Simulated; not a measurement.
**CH2B (quartet): correlated methods under varied settings at distance B1–H3 = 1.897 Å**

Aim: run CH2B (quartet) at one geometry under a spread of methods and options, and see what each costs and gives.

Program: an electronic-structure code, Gaussian basis. Level of theory: the settings change from run to run. These are calculated values, not measurements.

16 further runs of the same task are left out: 1 for a mislabelled method, 11 that didn't finish, 4 set aside as unsound or not needed.

### Step 1. What is computed

The geometry derives from a PBE0/def2-TZVP stationary point (not a proven minimum). One bond is set to the value named and the two fragments are kept rigid.

4 atoms, charge 0, spin multiplicity 4.

Atoms are counted from 1 here; the program's logs count them from 0.

Bond lengths: B1–C2 1.527 Å, C2–H4 1.092 Å. Angles: B1–C2–H4 134.8°.

### Step 2. MP2 on UHF/cc-pVDZ

in.yaml

```yaml
crystal:
  periodic: [false, false, false]
  atoms:
    - {symbol: B, position_ang: [0.000000, -0.128210, 0.786759]}
    - {symbol: C, position_ang: [0.000000, -0.067952, -0.738891]}
    - {symbol: H, position_ang: [0.000000, 1.447579, 1.842931]}
    - {symbol: H, position_ang: [0.000000, 0.737298, -1.476885]}
basis:
  gaussian: {orbitals: cc-pVDZ}
magnetization: {spin_polarized: true, initial_magnetization: 3}
correlation: {method: mp2, electrons: outside_noble_gas}
```

The run is started by

```sh
> dft run in.yaml --threads 1 --pin off --events-out ev --progress --plain --max-ram 2393MiB
```

The program printed:

```text
Functional definition: HF
  name "HF"
  cite "Fock, Z. Phys. 61, 126 (1930) doi:10.1007/BF01340294"
  parent pbe
  exchange = exact_x
  correlation = 0
355 factors; integrals over basis functions are off by at most 1.4e-3 eV
mean field evaluation 1: about -1725.7553 eV, gradient 1.0e1 eV
mean field evaluation 2: about -1725.7565 eV, gradient 1.0e1 eV
mean field evaluation 4: about -1727.3814 eV, gradient 2.0e0 eV
mean field evaluation 8: about -1727.4988 eV, gradient 2.0e-1 eV
mean field -1727.50118481 eV, -63.4844975993 hartree, gradient 9.6e-6 eV, S^2 3.913883; 0 other end points of the search recorded, 0 dependent functions left out
2 core orbitals not correlated: weight in the atoms' cores, before any rotation towards them, 1.000 or more for the frozen orbitals, at most 0.000 for the correlated occupied ones
reference -1727.50118481 eV, -63.4844975993 hartree; 6, 3 occupied and 30, 33 virtual orbitals, 355 factors
second order -3.75013334 eV of doubles, -0.00000000 eV of singles
Total energy: -1731.25131815 eV, -63.6223124575 hartree
```

Wall time 0.15 s (1 thread of Arm Neoverse V2, shared host).

From the report: ⟨S²⟩ of the determinant 3.914 (pure quartet: 3.75).

### Step 3. CCSDT on ROHF/STO-3G

in.yaml: that of step 2 with these lines changed.

```diff
@@ -8,4 +8,4 @@
 basis:
-  gaussian: {orbitals: cc-pVDZ}
-magnetization: {spin_polarized: true, initial_magnetization: 3}
-correlation: {method: mp2, electrons: outside_noble_gas}
+  gaussian: {orbitals: STO-3G}
+magnetization: {spin_polarized: false, initial_magnetization: 3}
+correlation: {method: ccsdt, electrons: valence}
```

Launched as before.

The program printed, cut to the lines that bear on the results:

```text
Functional definition: HF
  name "HF"
  cite "Fock, Z. Phys. 61, 126 (1930) doi:10.1007/BF01340294"
  parent pbe
[...]
186 factors; integrals over basis functions are off by at most 2.5e-8 eV
[...]
mean field -1703.25651688 eV, -62.5935224866 hartree, gradient 3.5e-6 eV, S^2 3.750000; 1 other end points of the search recorded, 0 dependent functions left out
determinant -1703.25651688 eV, -62.5935224866 hartree, with singles and doubles -1706.34982954 eV, -62.7071996301 hartree
determinant -1700.81393817 eV, -62.5037593747 hartree, with singles and doubles -1704.38512285 eV, -62.6349979912 hartree
2 core orbitals not correlated: weight in the atoms' cores, before any rotation towards them, 1.000 or more for the frozen orbitals, at most 0.000 for the correlated occupied ones
reference -1703.25651688 eV, -62.5935224866 hartree; 6, 3 occupied and 4, 7 virtual orbitals, 186 factors
second order -1.82135904 eV of doubles, -0.07300794 eV of singles
cycle   1  -2.54393076 eV  change   -6.4e-1 eV  update   9.4e-2
[...]
cycle  21  -3.19943302 eV  change    8.5e-7 eV  update   5.6e-7
Total energy: -1706.45594990 eV, -62.7110994815 hartree
```

Run time: 0.66 s. Hardware: 1 thread of Arm Neoverse V2, shared host.

From the report: correlation -3.1994 eV; T1 0.046; largest double amplitude 0.21.

### Step 4. CCSD on ROHF/cc-pVDZ

in.yaml: that of step 3 with these lines changed.

```diff
@@ -8,4 +8,5 @@
 basis:
-  gaussian: {orbitals: STO-3G}
+  gaussian: {orbitals: cc-pVDZ}
 magnetization: {spin_polarized: false, initial_magnetization: 3}
-correlation: {method: ccsdt, electrons: valence}
+correlation: {method: ccsd, electrons: outside_noble_gas}
+scf: {omitted_lower_state_checks: [cluster_reference]}
```

The command is unchanged.

The program printed, cut to the lines that bear on the results:

```text
Functional definition: HF
  name "HF"
  cite "Fock, Z. Phys. 61, 126 (1930) doi:10.1007/BF01340294"
  parent pbe
[...]
355 factors; integrals over basis functions are off by at most 1.4e-3 eV
[...]
mean field -1727.11130798 eV, -63.4701698900 hartree, gradient 1.3e-6 eV, S^2 3.750000; 6 other end points of the search recorded, 0 dependent functions left out
2 core orbitals not correlated: weight in the atoms' cores, before any rotation towards them, 1.000 or more for the frozen orbitals, at most 0.000 for the correlated occupied ones
reference -1727.11130798 eV, -63.4701698900 hartree; 6, 3 occupied and 30, 33 virtual orbitals, 355 factors
second order -4.05667524 eV of doubles, -0.10531064 eV of singles
cycle   1  -4.82513383 eV  change   -6.6e-1 eV  update   7.9e-2
[...]
cycle  15  -5.22653859 eV  change   -1.7e-6 eV  update   4.5e-6
Total energy: -1732.33784656 eV, -63.6622416404 hartree
Checks for a lower state left out: cluster_reference
```

Run time: 0.66 s. Hardware: 1 thread of Arm Neoverse V2, shared host.

From the report: correlation -5.2265 eV; T1 0.047; largest double amplitude 0.12.

### Step 5. CASSCF(5,4)/cc-pVDZ

in.yaml: that of step 4 with these lines changed.

```diff
@@ -10,3 +10,3 @@
 magnetization: {spin_polarized: false, initial_magnetization: 3}
-correlation: {method: ccsd, electrons: outside_noble_gas}
-scf: {omitted_lower_state_checks: [cluster_reference]}
+correlation: {active_space: {window: {electrons: 5, orbitals: 4}}}
+output: {forces: true}
```

The command is unchanged.

The program printed, cut to the lines that bear on the results:

```text
Functional definition: HF
  name "HF"
  cite "Fock, Z. Phys. 61, 126 (1930) doi:10.1007/BF01340294"
  parent pbe
[...]
355 factors; integrals over basis functions are off by at most 1.4e-3 eV
[...]
mean field -1727.11130798 eV, -63.4701698900 hartree, gradient 1.3e-6 eV, S^2 3.750000; 6 other end points of the search recorded, 0 dependent functions left out
reference -1727.11130798 eV, -63.4701698900 hartree; 8, 5 occupied and 30, 33 virtual orbitals, 355 factors
state -1727.11130798 eV, -63.4701698900 hartree
[...]
Total energy: -1727.11130798 eV, -63.4701698900 hartree
Atom 0 at     0.000000    -0.128210     0.786759 Å, force    -0.000000     2.959138     1.965488 eV/Å
Atom 1 at     0.000000    -0.067952    -0.738891 Å, force    -0.000000     0.366842     0.095161 eV/Å
Atom 2 at     0.000000     1.447579     1.842931 Å, force    -0.000000    -3.112814    -2.234373 eV/Å
Atom 3 at     0.000000     0.737298    -1.476885 Å, force     0.000000    -0.213167     0.173724 eV/Å
Dipole moment:     0.000000    -0.088116    -0.433777 e Å
```

It took 0.57 s on 1 thread of Arm Neoverse V2, shared host.

From the report: 4 determinants; active occupations 2.00, 1.00, 1.00, 1.00. With so small a space the active step adds no correlation: the energy is the mean field's.

### Step 6. BCCD(T) on UHF/cc-pVDZ

in.yaml: that of step 5 with these lines changed.

```diff
@@ -9,4 +9,5 @@
   gaussian: {orbitals: cc-pVDZ}
-magnetization: {spin_polarized: false, initial_magnetization: 3}
-correlation: {active_space: {window: {electrons: 5, orbitals: 4}}}
+magnetization: {spin_polarized: true, initial_magnetization: 3}
+correlation: {method: bccd_t, electrons: valence}
+scf: {omitted_lower_state_checks: [cluster_reference]}
 output: {forces: true}
```

The command is unchanged.

The program printed, cut to the lines that bear on the results:

```text
Functional definition: HF
  name "HF"
  cite "Fock, Z. Phys. 61, 126 (1930) doi:10.1007/BF01340294"
  parent pbe
[...]
355 factors; integrals over basis functions are off by at most 1.4e-3 eV
[...]
mean field -1727.50118481 eV, -63.4844975993 hartree, gradient 9.6e-6 eV, S^2 3.913883; 0 other end points of the search recorded, 0 dependent functions left out
2 core orbitals not correlated: weight in the atoms' cores, before any rotation towards them, 1.000 or more for the frozen orbitals, at most 0.000 for the correlated occupied ones
reference -1727.50118481 eV, -63.4844975993 hartree; 6, 3 occupied and 30, 33 virtual orbitals, 355 factors
second order -3.75013334 eV of doubles, -0.00000000 eV of singles
cycle   1  -4.41922770 eV  change   -6.7e-1 eV  update   7.7e-2
[...]
cycle  17  -4.83973605 eV  change   -7.7e-8 eV  update   6.0e-7
perturbative correction -0.17512505 eV, -0.0064357268 hartree
[...]
Total energy: -1732.51604591 eV, -63.6687903455 hartree
Atom 0 at     0.000000    -0.128210     0.786759 Å, force     0.000000     1.760140     1.520472 eV/Å
Atom 1 at     0.000000    -0.067952    -0.738891 Å, force    -0.000000    -0.008409     0.395795 eV/Å
Atom 2 at     0.000000     1.447579     1.842931 Å, force    -0.000000    -2.025611    -1.565349 eV/Å
Atom 3 at     0.000000     0.737298    -1.476885 Å, force    -0.000000     0.273879    -0.350917 eV/Å
Dipole moment:     0.000000     0.016862    -0.372949 e Å
Checks for a lower state left out: cluster_reference
```

Run time: 2.2 s. Hardware: 1 thread of Arm Neoverse V2, shared host.

From the report: ⟨S²⟩ of the determinant 3.914 (pure quartet: 3.75); correlation -5.0149 eV; largest double amplitude 0.10.

### Step 7. MRCISD+Q(relaxed)(5,8)/6-31G

in.yaml

```yaml
crystal:
  periodic: [false, false, false]
  atoms:
    - {symbol: B, position_ang: [0.000000, -0.128210, 0.786759]}
    - {symbol: C, position_ang: [0.000000, -0.067952, -0.738891]}
    - {symbol: H, position_ang: [0.000000, 1.447579, 1.842931]}
    - {symbol: H, position_ang: [0.000000, 0.737298, -1.476885]}
basis:
  gaussian: {orbitals: 6-31G}
magnetization: {spin_polarized: false, initial_magnetization: 3}
correlation: {method: fic_mrcisd_q_relaxed, electrons: outside_noble_gas, active_space: {window: {electrons: 5, orbitals: 8}, states: [{multiplicity: 4, weights: [0.5, 0.5, 1]}, {multiplicity: 6, weights: [1]}]}}
scf: {lower_state_search: off}
```

The command is unchanged.

The program printed:

```text
Functional definition: HF
  name "HF"
  cite "Fock, Z. Phys. 61, 126 (1930) doi:10.1007/BF01340294"
  parent pbe
  exchange = exact_x
  correlation = 0
these checks for a lower state are left out or cut short: stability, starts, cluster_reference, orbital_swaps, neighbouring_geometries, increment
511 factors; integrals over basis functions are off by at most 8.7e-8 eV
mean field evaluation 1: about -1724.8875 eV, gradient 1.0e1 eV
mean field evaluation 2: about -1724.8889 eV, gradient 1.0e1 eV
mean field evaluation 4: about -1726.2019 eV, gradient 2.1e0 eV
mean field evaluation 8: about -1726.4020 eV, gradient 1.8e-1 eV
mean field -1726.40240721 eV, -63.4441182674 hartree, gradient 3.0e-6 eV, S^2 3.750000; 0 other end points of the search recorded, 0 dependent functions left out
reference -1726.40240721 eV, -63.4441182674 hartree; 8, 5 occupied and 14, 17 virtual orbitals, 511 factors
state -1727.56510685 eV, -63.4868466910 hartree
state -1725.58370658 eV, -63.4140315741 hartree
state -1725.13719618 eV, -63.3976226194 hartree
contracted CI cycle   1: correlation -0.00000000 eV, -0.0000000000 hartree, residual 1.14e1 eV
contracted CI cycle   2: correlation -2.26045132 eV, -0.0830700540 hartree, residual 2.31e0 eV
contracted CI cycle   3: correlation -2.36978615 eV, -0.0870880348 hartree, residual 1.01e0 eV
contracted CI cycle   4: correlation -2.39109866 eV, -0.0878712552 hartree, residual 4.15e-1 eV
contracted CI cycle   5: correlation -2.39482419 eV, -0.0880081656 hartree, residual 1.80e-1 eV
contracted CI cycle   6: correlation -2.39562081 eV, -0.0880374408 hartree, residual 8.65e-2 eV
contracted CI cycle   7: correlation -2.39580170 eV, -0.0880440886 hartree, residual 4.22e-2 eV
contracted CI cycle   8: correlation -2.39584888 eV, -0.0880458225 hartree, residual 1.97e-2 eV
contracted CI cycle   9: correlation -2.39585758 eV, -0.0880461422 hartree, residual 7.78e-3 eV
contracted CI cycle  10: correlation -2.39585903 eV, -0.0880461953 hartree, residual 3.38e-3 eV
contracted CI cycle  11: correlation -2.39585930 eV, -0.0880462054 hartree, residual 1.44e-3 eV
state -1727.56510685 eV, -63.4868466910 hartree; corrected -1730.09198189 eV, -63.5797076359 hartree
contracted CI cycle   1: correlation 0.00000000 eV, 0.0000000000 hartree, residual 1.17e1 eV
contracted CI cycle   2: correlation -2.35301993 eV, -0.0864718875 hartree, residual 2.68e0 eV
contracted CI cycle   3: correlation -2.49656817 eV, -0.0917471882 hartree, residual 1.22e0 eV
contracted CI cycle   4: correlation -2.52966254 eV, -0.0929633836 hartree, residual 4.75e-1 eV
contracted CI cycle   5: correlation -2.53520071 eV, -0.0931669076 hartree, residual 2.10e-1 eV
contracted CI cycle   6: correlation -2.53640152 eV, -0.0932110366 hartree, residual 1.11e-1 eV
contracted CI cycle   7: correlation -2.53674970 eV, -0.0932238321 hartree, residual 6.16e-2 eV
contracted CI cycle   8: correlation -2.53685225 eV, -0.0932276007 hartree, residual 2.69e-2 eV
contracted CI cycle   9: correlation -2.53687291 eV, -0.0932283600 hartree, residual 1.27e-2 eV
contracted CI cycle  10: correlation -2.53687815 eV, -0.0932285523 hartree, residual 7.19e-3 eV
contracted CI cycle  11: correlation -2.53687953 eV, -0.0932286030 hartree, residual 3.52e-3 eV
contracted CI cycle  12: correlation -2.53687989 eV, -0.0932286164 hartree, residual 1.65e-3 eV
contracted CI cycle  13: correlation -2.53687996 eV, -0.0932286188 hartree, residual 6.98e-4 eV
state -1725.58370658 eV, -63.4140315741 hartree; corrected -1728.27628791 eV, -63.5129821128 hartree
contracted CI cycle   1: correlation 0.00000000 eV, 0.0000000000 hartree, residual 1.14e1 eV
contracted CI cycle   2: correlation -2.27997763 eV, -0.0837876326 hartree, residual 2.43e0 eV
contracted CI cycle   3: correlation -2.40061406 eV, -0.0882209394 hartree, residual 1.12e0 eV
contracted CI cycle   4: correlation -2.42895319 eV, -0.0892623832 hartree, residual 4.94e-1 eV
contracted CI cycle   5: correlation -2.43762319 eV, -0.0895809999 hartree, residual 3.37e-1 eV
contracted CI cycle   6: correlation -2.44795372 eV, -0.0899606398 hartree, residual 7.81e-1 eV
contracted CI cycle   7: correlation -2.41139250 eV, -0.0886170400 hartree, residual 1.09e0 eV
contracted CI cycle   8: correlation -2.42773766 eV, -0.0892177133 hartree, residual 2.99e-1 eV
contracted CI cycle   9: correlation -2.43000756 eV, -0.0893011305 hartree, residual 1.48e-1 eV
contracted CI cycle  10: correlation -2.43057262 eV, -0.0893218964 hartree, residual 6.68e-2 eV
contracted CI cycle  11: correlation -2.43067554 eV, -0.0893256785 hartree, residual 3.09e-2 eV
contracted CI cycle  12: correlation -2.43070059 eV, -0.0893265990 hartree, residual 2.04e-2 eV
contracted CI cycle  13: correlation -2.43071621 eV, -0.0893271731 hartree, residual 1.63e-2 eV
contracted CI cycle  14: correlation -2.43121813 eV, -0.0893456182 hartree, residual 6.14e-1 eV
contracted CI cycle  15: correlation -2.43068547 eV, -0.0893260433 hartree, residual 1.87e-2 eV
contracted CI cycle  16: correlation -2.43069238 eV, -0.0893262976 hartree, residual 6.86e-3 eV
contracted CI cycle  17: correlation -2.43069342 eV, -0.0893263357 hartree, residual 3.15e-3 eV
contracted CI cycle  18: correlation -2.43069364 eV, -0.0893263439 hartree, residual 1.67e-3 eV
contracted CI cycle  19: correlation -2.43069371 eV, -0.0893263463 hartree, residual 8.80e-4 eV
state -1725.13719618 eV, -63.3976226194 hartree; corrected -1727.71057071 eV, -63.4921923892 hartree
state -1723.30383013 eV, -63.3302476599 hartree
contracted CI cycle   1: correlation 0.00000000 eV, 0.0000000000 hartree, residual 1.11e1 eV
contracted CI cycle   2: correlation -2.17839651 eV, -0.0800545952 hartree, residual 2.17e0 eV
contracted CI cycle   3: correlation -2.28660958 eV, -0.0840313523 hartree, residual 7.54e-1 eV
contracted CI cycle   4: correlation -2.30064936 eV, -0.0845473046 hartree, residual 2.80e-1 eV
contracted CI cycle   5: correlation -2.30262733 eV, -0.0846199938 hartree, residual 8.35e-2 eV
contracted CI cycle   6: correlation -2.30283635 eV, -0.0846276750 hartree, residual 3.38e-2 eV
contracted CI cycle   7: correlation -2.30286915 eV, -0.0846288805 hartree, residual 1.22e-2 eV
contracted CI cycle   8: correlation -2.30287395 eV, -0.0846290567 hartree, residual 5.00e-3 eV
contracted CI cycle   9: correlation -2.30287469 eV, -0.0846290837 hartree, residual 2.03e-3 eV
contracted CI cycle  10: correlation -2.30287481 eV, -0.0846290884 hartree, residual 8.06e-4 eV
state -1723.30383013 eV, -63.3302476599 hartree; corrected -1725.73106557 eV, -63.4194469171 hartree
Total energy: -1727.54192372 eV, -63.4859947269 hartree
Checks for a lower state left out: stability, starts, cluster_reference, orbital_swaps, neighbouring_geometries, increment
```

Wall time 4.5 s (1 thread of Arm Neoverse V2, shared host).

From the report: 300 determinants; active occupations (of the averaged states) 1.25, 1.17, 1.10, 0.96, 0.41, 0.10, 0.01, 0.00.

### Step 8. The runs in one table

Where basis and cores are those of an earlier UCCSDT(Q)/cc-pVDZ run (-1732.5731 eV), and the state is the same kind, the miss against it is given.

```tsv
level	correlated	functions	energy (eV)	from UCCSDT(Q) (meV)	time
MP2 on UHF/cc-pVDZ	outside noble gas	38	-1731.2513	1321.8	0.15 s
CCSDT on ROHF/STO-3G	valence	12	-1706.4559		0.66 s
CCSD on ROHF/cc-pVDZ	outside noble gas	38	-1732.3378	235.2	0.66 s
CASSCF(5,4)/cc-pVDZ		38	-1727.1113	5461.8	0.57 s
BCCD(T) on UHF/cc-pVDZ	valence	38	-1732.5160	57.0	2.2 s
MRCISD+Q(relaxed)(5,8)/6-31G (mean of several states)	outside noble gas	22	-1727.5419		4.5 s
```

### Step 9. What came out

| quantity | value |
| --- | --- |
| runs | 6 |
| quickest | MP2 on UHF/cc-pVDZ, 0.15 s |
| slowest | MRCISD+Q(relaxed)(5,8)/6-31G (mean of several states), 4.5 s |

**Reading.** Total energies in different bases, with other cores or another treatment of relativity can't be set against each other. MRCISD+Q(relaxed)(5,8)/6-31G (mean of several states) took 30 times as long as MP2 on UHF/cc-pVDZ; the jobs differ in more than the method. Among the correlated runs with a miss given, it spans +57 to +1322 meV. Hartree-Fock, CASSCF and CASCI lack dynamic correlation by design.
